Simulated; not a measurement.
# Al2O (triplet): wB97M-V, B2PLYP over vertical spin and charge gaps, def2-QZVPP

Aim: run Al2O (triplet) with these functionals over vertical spin and charge gaps, and hold them against the top wave-function level at the same points.

Computed with an electronic-structure code, Gaussian basis. Level: def2-QZVPP, all electrons in the functionals, frozen cores in the correlation of double hybrids and RPA.

To be run: wB97M-V, B2PLYP, at charge 0, triplet; charge 0, singlet; charge 0, quintet; charge 1, doublet; charge 1, quartet.

2 further runs of the same task are left out: 2 set aside as unsound or not needed.

## Step 1: The geometry

The geometry is a PBE0/def2-TZVP stationary point (not a proven minimum).

3 atoms, charge 0, spin multiplicity 3.

Atoms are counted from 1 here; the program's logs count them from 0.

Bond lengths: Al1–Al2 2.555 Å, Al2–O3 1.606 Å. Angles: Al1–Al2–O3 180.0°.

No dispersion term is added; wB97M-V holds VV10 nonlocal correlation.

The geometry shown and the zero of energy belong to the point charge 0, triplet. The yardstick, UCCSD(T), and other wave-function levels (R restricted, U unrestricted, valence and pair active spaces) come from earlier runs.

## Step 2: wB97M-V, charge 0, triplet

File in.yaml:

```yaml
crystal:
  periodic: [false, false, false]
  atoms:
    - {symbol: Al, position_ang: [0.000000, 0.000000, 2.238600]}
    - {symbol: Al, position_ang: [0.000000, 0.000000, -0.316100]}
    - {symbol: O, position_ang: [0.000000, 0.000000, -1.922500]}
basis:
  gaussian: {orbitals: "def2-QZVPP.json"}
magnetization: {spin_polarized: true, initial_magnetization: 2}
hamiltonian: {xc: {name: wB97M-V}}
output: {orbitals: {seedname: orbitals}}
```

Run with:

```
$ dft run in.yaml --threads 1 --pin off --events-out ev --progress --plain --max-ram 2393MiB
```

What it wrote:

```text
Functional definition: wB97M-V
  name "wB97M-V"
  cite "Mardirossian & Head-Gordon, J. Chem. Phys. 144, 214110 (2016) doi:10.1063/1.4952647"
  cite "Becke, J. Chem. Phys. 107, 8554 (1997) doi:10.1063/1.475007"
  cite "Vydrov & Van Voorhis, J. Chem. Phys. 133, 244103 (2010) doi:10.1063/1.3521275"
  # Of w^i u^j: cxij and so on, Table III.
  parameter omega = 0.3/bohr
  parameter cx = 0.15
  parameter cx01 = 1.007
  parameter cx10 = 0.259
  parameter css00 = 0.443
  parameter css04 = -1.437
  parameter css10 = -4.535
  parameter css20 = -3.390
  parameter css43 = 4.278
  parameter cos00 = 1.000
  parameter cos10 = 1.358
  parameter cos20 = 2.924
  parameter cos21 = -8.812
  parameter cos60 = -1.390
  parameter cos61 = 9.142
  parameter b = 6.0
  parameter c = 0.01
  gx(w, u) = 1 - cx + cx01*u + cx10*w
  gss(w, u) = css00 + css04*u^4 + css10*w + css20*w^2 + css43*w^4*u^3
  gos(w, u) = cos00 + cos10*w + (cos20 + cos21*u)*w^2 + (cos60 + cos61*u)*w^6
  exchange = spin_sum(e_x_unif_sr(omega)*gx(b97_w, b97_u_x)) + cx*exact_x_sr(omega) + exact_x_lr(omega)
  correlation = spin_sum(e_c_pw_mod_same_spin*gss(b97_w, b97_u_same))
      + integral(e_c_pw_mod_opposite_spin*gos(b97_w_opposite, b97_u_opposite)) + vv10(b, c)
894 factors; their error is unknown
219 factors; integrals over basis functions are off by at most 3.5e-5 eV
mean field evaluation 1: about -15226.4619 eV, gradient 5.2e1 eV
mean field evaluation 2: about -14992.7555 eV, gradient 1.4e2 eV
mean field evaluation 4: about -15238.2475 eV, gradient 7.1e0 eV
mean field evaluation 8: about -15238.5911 eV, gradient 1.2e-1 eV
mean field evaluation 16: about -15238.5954 eV, gradient 5.8e-3 eV
mean field -15238.59541994 eV, -560.0080525920 hartree, gradient 2.2e-5 eV, S^2 2.012067; 0 other end points of the search recorded, 0 dependent functions left out
reference -15238.59547120 eV, -560.0080544757 hartree; 18, 16 occupied and 179, 181 virtual orbitals, 894 factors
Total energy: -15238.59547120 eV, -560.0080544757 hartree
```

Wall time 35 s (1 thread of Arm Neoverse V2, shared host); peak memory 0.59 GiB.

From the report: ⟨S²⟩ of the determinant 2.012 (pure triplet: 2.00).

## Step 3: wB97M-V, charge 0, singlet

Changes to in.yaml since step 2:

```diff
@@ -8,3 +8,3 @@
   gaussian: {orbitals: "def2-QZVPP.json"}
-magnetization: {spin_polarized: true, initial_magnetization: 2}
+magnetization: {spin_polarized: true, initial_magnetization: 0}
 hamiltonian: {xc: {name: wB97M-V}}
```

Same command.

What it wrote:

```text
Functional definition: wB97M-V
  name "wB97M-V"
  cite "Mardirossian & Head-Gordon, J. Chem. Phys. 144, 214110 (2016) doi:10.1063/1.4952647"
  cite "Becke, J. Chem. Phys. 107, 8554 (1997) doi:10.1063/1.475007"
  cite "Vydrov & Van Voorhis, J. Chem. Phys. 133, 244103 (2010) doi:10.1063/1.3521275"
  # Of w^i u^j: cxij and so on, Table III.
  parameter omega = 0.3/bohr
  parameter cx = 0.15
  parameter cx01 = 1.007
  parameter cx10 = 0.259
  parameter css00 = 0.443
  parameter css04 = -1.437
  parameter css10 = -4.535
  parameter css20 = -3.390
  parameter css43 = 4.278
  parameter cos00 = 1.000
  parameter cos10 = 1.358
  parameter cos20 = 2.924
  parameter cos21 = -8.812
  parameter cos60 = -1.390
  parameter cos61 = 9.142
  parameter b = 6.0
  parameter c = 0.01
  gx(w, u) = 1 - cx + cx01*u + cx10*w
  gss(w, u) = css00 + css04*u^4 + css10*w + css20*w^2 + css43*w^4*u^3
  gos(w, u) = cos00 + cos10*w + (cos20 + cos21*u)*w^2 + (cos60 + cos61*u)*w^6
  exchange = spin_sum(e_x_unif_sr(omega)*gx(b97_w, b97_u_x)) + cx*exact_x_sr(omega) + exact_x_lr(omega)
  correlation = spin_sum(e_c_pw_mod_same_spin*gss(b97_w, b97_u_same))
      + integral(e_c_pw_mod_opposite_spin*gos(b97_w_opposite, b97_u_opposite)) + vv10(b, c)
894 factors; their error is unknown
219 factors; integrals over basis functions are off by at most 3.5e-5 eV
mean field evaluation 1: about -15226.5752 eV, gradient 5.5e1 eV
mean field evaluation 2: about -14982.1412 eV, gradient 1.3e2 eV
mean field evaluation 4: about -15239.1234 eV, gradient 1.1e1 eV
mean field evaluation 8: about -15239.9043 eV, gradient 9.1e-2 eV
mean field evaluation 16: about -15239.9077 eV, gradient 2.6e-4 eV
mean field -15239.90767105 eV, -560.0562769306 hartree, gradient 6.6e-5 eV, S^2 0.000000; 1 other end points of the search recorded, 0 dependent functions left out
reference -15239.90772540 eV, -560.0562789281 hartree; 17, 17 occupied and 180, 180 virtual orbitals, 894 factors
Total energy: -15239.90772540 eV, -560.0562789281 hartree
```

Run time: 28 s. Hardware: 1 thread of Arm Neoverse V2, shared host; peak memory 0.6 GiB.

From the report: ⟨S²⟩ of the determinant 0.000 (pure singlet: 0.00).

From charge 0, triplet: -30.3 kcal/mol.

## Step 4: wB97M-V, charge 0, quintet

Changes to in.yaml since step 3:

```diff
@@ -8,3 +8,3 @@
   gaussian: {orbitals: "def2-QZVPP.json"}
-magnetization: {spin_polarized: true, initial_magnetization: 0}
+magnetization: {spin_polarized: true, initial_magnetization: 4}
 hamiltonian: {xc: {name: wB97M-V}}
```

Same command.

What it wrote:

```text
Functional definition: wB97M-V
  name "wB97M-V"
  cite "Mardirossian & Head-Gordon, J. Chem. Phys. 144, 214110 (2016) doi:10.1063/1.4952647"
  cite "Becke, J. Chem. Phys. 107, 8554 (1997) doi:10.1063/1.475007"
  cite "Vydrov & Van Voorhis, J. Chem. Phys. 133, 244103 (2010) doi:10.1063/1.3521275"
  # Of w^i u^j: cxij and so on, Table III.
  parameter omega = 0.3/bohr
  parameter cx = 0.15
  parameter cx01 = 1.007
  parameter cx10 = 0.259
  parameter css00 = 0.443
  parameter css04 = -1.437
  parameter css10 = -4.535
  parameter css20 = -3.390
  parameter css43 = 4.278
  parameter cos00 = 1.000
  parameter cos10 = 1.358
  parameter cos20 = 2.924
  parameter cos21 = -8.812
  parameter cos60 = -1.390
  parameter cos61 = 9.142
  parameter b = 6.0
  parameter c = 0.01
  gx(w, u) = 1 - cx + cx01*u + cx10*w
  gss(w, u) = css00 + css04*u^4 + css10*w + css20*w^2 + css43*w^4*u^3
  gos(w, u) = cos00 + cos10*w + (cos20 + cos21*u)*w^2 + (cos60 + cos61*u)*w^6
  exchange = spin_sum(e_x_unif_sr(omega)*gx(b97_w, b97_u_x)) + cx*exact_x_sr(omega) + exact_x_lr(omega)
  correlation = spin_sum(e_c_pw_mod_same_spin*gss(b97_w, b97_u_same))
      + integral(e_c_pw_mod_opposite_spin*gos(b97_w_opposite, b97_u_opposite)) + vv10(b, c)
894 factors; their error is unknown
219 factors; integrals over basis functions are off by at most 3.5e-5 eV
mean field evaluation 1: about -15234.1580 eV, gradient 2.1e1 eV
mean field evaluation 2: about -15234.3191 eV, gradient 2.2e1 eV
mean field evaluation 4: about -15236.0910 eV, gradient 7.7e-1 eV
mean field evaluation 8: about -15236.1158 eV, gradient 1.1e-1 eV
mean field evaluation 16: about -15236.1202 eV, gradient 1.7e-3 eV
mean field evaluation 32: about -15235.5515 eV, gradient 6.3e0 eV
mean field -15236.12019201 eV, -559.9170896430 hartree, gradient 3.8e-5 eV, S^2 6.008881; 1 other end points of the search recorded, 0 dependent functions left out
reference -15236.12023906 eV, -559.9170913721 hartree; 19, 15 occupied and 178, 182 virtual orbitals, 894 factors
Total energy: -15236.12023906 eV, -559.9170913721 hartree
```

Wall time 71 s (1 thread of Arm Neoverse V2, shared host); peak memory 0.76 GiB.

From the report: ⟨S²⟩ of the determinant 6.009 (pure quintet: 6.00).

From charge 0, triplet: +57.1 kcal/mol.

## Step 5: wB97M-V, charge 1, doublet

Changes to in.yaml since step 4:

```diff
@@ -8,3 +8,4 @@
   gaussian: {orbitals: "def2-QZVPP.json"}
-magnetization: {spin_polarized: true, initial_magnetization: 4}
+total_charge: 1
+magnetization: {spin_polarized: true, initial_magnetization: 1}
 hamiltonian: {xc: {name: wB97M-V}}
```

The command is unchanged.

What it wrote:

```text
Functional definition: wB97M-V
  name "wB97M-V"
  cite "Mardirossian & Head-Gordon, J. Chem. Phys. 144, 214110 (2016) doi:10.1063/1.4952647"
  cite "Becke, J. Chem. Phys. 107, 8554 (1997) doi:10.1063/1.475007"
  cite "Vydrov & Van Voorhis, J. Chem. Phys. 133, 244103 (2010) doi:10.1063/1.3521275"
  # Of w^i u^j: cxij and so on, Table III.
  parameter omega = 0.3/bohr
  parameter cx = 0.15
  parameter cx01 = 1.007
  parameter cx10 = 0.259
  parameter css00 = 0.443
  parameter css04 = -1.437
  parameter css10 = -4.535
  parameter css20 = -3.390
  parameter css43 = 4.278
  parameter cos00 = 1.000
  parameter cos10 = 1.358
  parameter cos20 = 2.924
  parameter cos21 = -8.812
  parameter cos60 = -1.390
  parameter cos61 = 9.142
  parameter b = 6.0
  parameter c = 0.01
  gx(w, u) = 1 - cx + cx01*u + cx10*w
  gss(w, u) = css00 + css04*u^4 + css10*w + css20*w^2 + css43*w^4*u^3
  gos(w, u) = cos00 + cos10*w + (cos20 + cos21*u)*w^2 + (cos60 + cos61*u)*w^6
  exchange = spin_sum(e_x_unif_sr(omega)*gx(b97_w, b97_u_x)) + cx*exact_x_sr(omega) + exact_x_lr(omega)
  correlation = spin_sum(e_c_pw_mod_same_spin*gss(b97_w, b97_u_same))
      + integral(e_c_pw_mod_opposite_spin*gos(b97_w_opposite, b97_u_opposite)) + vv10(b, c)
894 factors; their error is unknown
219 factors; integrals over basis functions are off by at most 3.5e-5 eV
mean field evaluation 1: about -15202.4609 eV, gradient 8.4e1 eV
mean field evaluation 2: about -14921.9964 eV, gradient 1.5e2 eV
mean field evaluation 4: about -15230.2277 eV, gradient 1.2e1 eV
mean field evaluation 8: about -15231.5497 eV, gradient 4.0e-1 eV
mean field evaluation 16: about -15231.5668 eV, gradient 2.0e-2 eV
mean field evaluation 32: about -15231.5668 eV, gradient 1.0e-5 eV
mean field -15231.56683358 eV, -559.7497568072 hartree, gradient 1.0e-5 eV, S^2 0.790390; 3 other end points of the search recorded, 0 dependent functions left out
reference -15231.56688646 eV, -559.7497587505 hartree; 17, 16 occupied and 180, 181 virtual orbitals, 894 factors
Total energy: -15231.56688646 eV, -559.7497587505 hartree
```

Wall time 87 s (1 thread of Arm Neoverse V2, shared host); peak memory 0.75 GiB.

From the report: ⟨S²⟩ of the determinant 0.790 (pure doublet: 0.75).

From charge 0, triplet: +162.1 kcal/mol.

## Step 6: wB97M-V, charge 1, quartet

Changes to in.yaml since step 5:

```diff
@@ -9,3 +9,3 @@
 total_charge: 1
-magnetization: {spin_polarized: true, initial_magnetization: 1}
+magnetization: {spin_polarized: true, initial_magnetization: 3}
 hamiltonian: {xc: {name: wB97M-V}}
```

The command is unchanged.

What it wrote:

```text
Functional definition: wB97M-V
  name "wB97M-V"
  cite "Mardirossian & Head-Gordon, J. Chem. Phys. 144, 214110 (2016) doi:10.1063/1.4952647"
  cite "Becke, J. Chem. Phys. 107, 8554 (1997) doi:10.1063/1.475007"
  cite "Vydrov & Van Voorhis, J. Chem. Phys. 133, 244103 (2010) doi:10.1063/1.3521275"
  # Of w^i u^j: cxij and so on, Table III.
  parameter omega = 0.3/bohr
  parameter cx = 0.15
  parameter cx01 = 1.007
  parameter cx10 = 0.259
  parameter css00 = 0.443
  parameter css04 = -1.437
  parameter css10 = -4.535
  parameter css20 = -3.390
  parameter css43 = 4.278
  parameter cos00 = 1.000
  parameter cos10 = 1.358
  parameter cos20 = 2.924
  parameter cos21 = -8.812
  parameter cos60 = -1.390
  parameter cos61 = 9.142
  parameter b = 6.0
  parameter c = 0.01
  gx(w, u) = 1 - cx + cx01*u + cx10*w
  gss(w, u) = css00 + css04*u^4 + css10*w + css20*w^2 + css43*w^4*u^3
  gos(w, u) = cos00 + cos10*w + (cos20 + cos21*u)*w^2 + (cos60 + cos61*u)*w^6
  exchange = spin_sum(e_x_unif_sr(omega)*gx(b97_w, b97_u_x)) + cx*exact_x_sr(omega) + exact_x_lr(omega)
  correlation = spin_sum(e_c_pw_mod_same_spin*gss(b97_w, b97_u_same))
      + integral(e_c_pw_mod_opposite_spin*gos(b97_w_opposite, b97_u_opposite)) + vv10(b, c)
894 factors; their error is unknown
219 factors; integrals over basis functions are off by at most 3.5e-5 eV
mean field evaluation 1: about -15195.3241 eV, gradient 8.4e1 eV
mean field evaluation 2: about -14927.8231 eV, gradient 1.5e2 eV
mean field evaluation 4: about -15226.1046 eV, gradient 2.6e1 eV
mean field evaluation 8: about -15229.7040 eV, gradient 3.7e-1 eV
mean field evaluation 16: about -15229.7139 eV, gradient 6.0e-3 eV
mean field evaluation 32: about -15219.1225 eV, gradient 2.6e1 eV
mean field -15229.71386105 eV, -559.6816613228 hartree, gradient 4.6e-6 eV, S^2 3.759553; 4 other end points of the search recorded, 0 dependent functions left out
reference -15229.71391414 eV, -559.6816632737 hartree; 18, 15 occupied and 179, 182 virtual orbitals, 894 factors
Total energy: -15229.71391414 eV, -559.6816632737 hartree
```

Wall time 1.7 min (1 thread of Arm Neoverse V2, shared host); peak memory 0.76 GiB.

From the report: ⟨S²⟩ of the determinant 3.760 (pure quartet: 3.75).

From charge 0, triplet: +204.8 kcal/mol.

[end of part 1 of 2]
